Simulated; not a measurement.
# Data sheet: Re (DFT)

Re:
```xyz
2
Lattice="2.7383 0.0000 0.0000 -1.3691 2.3714 0.0000 0.0000 0.0000 4.4150" Properties=species:S:1:pos:R:3 pbc="T T T"
Re     0.0000     1.5809     1.1037
Re     1.3691     0.7905     3.3112
```

Space group P6_3/mmc (No. 194), hcp (Mg type); conventional cell a = b = 2.7383 Å, c = 4.4150 Å, α = β = 90.00°, γ = 120.00°.

Method: plane-wave PAW LDA. Structure relaxed to zero pressure with the same functional. Other levels are named where they apply.

**Cell and energy**

- Volume per atom: 14.33 Å³
- Density: 21.57 g/cm³

**Electronic structure**

- Electronic character: metallic (no gap)
- Density of states at the Fermi level: 0.75 states/eV per atom (mean over ±0.08 eV)

**Mechanics**

- Bulk modulus (Birch–Murnaghan fit) = 404 GPa
- Pressure derivative B′ = 4.4
- Elastic constants (relaxed ions, GPa) = C11 = 664, C12 = 298, C13 = 249, C33 = 723, C44 = 179
- Mechanical stability = stable (all eigenvalues of C positive)
- Hill bulk and shear moduli = 405 and 191 GPa
- Young's modulus = 494 GPa
- Poisson's ratio = 0.30
- Debye temperature from the elastic constants = 407 K

**Phonons**

- Highest zone-centre frequency = 15.1 meV
- Zone-centre stability = no imaginary mode at Γ

Measured values beside these (the calculation is for a static lattice, so differences also hold thermal and zero-point effects unless the basis says static lattice):

```tsv
quantity	measured	LDA	basis and source
V (Å³/atom)	14.62	14.33	static lattice; 0 K; as given in K. Lejaeghere, V. Van Speybroeck, G. Van Oost et al., Critical reviews in solid state and materials sciences (2013), arXiv:1204.2733
B₀ (GPa)	369	404	static lattice; 0 K; zero-point energy and finite temperature contributions removed; as given in Vázquez-Parga, Fernández-Martínez, Viñes, J. Chem. Theory Comput. (2023), doi:10.1021/acs.jctc.3c00612
C11 (GPa)	616	664	temperature not stated; as given in Michael J. Mehl, Dimitrios A. Papaconstantopoulos, Physical review. B, Condensed matter (1996), arXiv:mtrl-th/9602003
C12 (GPa)	273	298	temperature not stated; as given in Michael J. Mehl, Dimitrios A. Papaconstantopoulos, Physical review. B, Condensed matter (1996), arXiv:mtrl-th/9602003
C13 (GPa)	206	249	temperature not stated; as given in Michael J. Mehl, Dimitrios A. Papaconstantopoulos, Physical review. B, Condensed matter (1996), arXiv:mtrl-th/9602003
C33 (GPa)	683	723	temperature not stated; as given in Michael J. Mehl, Dimitrios A. Papaconstantopoulos, Physical review. B, Condensed matter (1996), arXiv:mtrl-th/9602003
C44 (GPa)	161	179	temperature not stated; as given in Michael J. Mehl, Dimitrios A. Papaconstantopoulos, Physical review. B, Condensed matter (1996), arXiv:mtrl-th/9602003
```

Symmetry was held in the LDA relaxation. The run is not spin-polarised. As this level gives no gap, shear constants depend on the k-mesh and smearing (Fermi–Dirac, 0.1 eV here). As this level gives no gap, phonon frequencies hold no LO–TO term and depend on the k-mesh and smearing (Fermi–Dirac, 0.1 eV here). Axis ratios of metals converge slowly with the k-mesh, so a and c are less sure than the volume. Spin–orbit coupling is left out wherever it is not named.

Potentials: the earlier of the program's two PAW sets. The files were generated under PBE; for other functionals the program regenerates the frozen cores, and for LDA and PBEsol the local potential too.
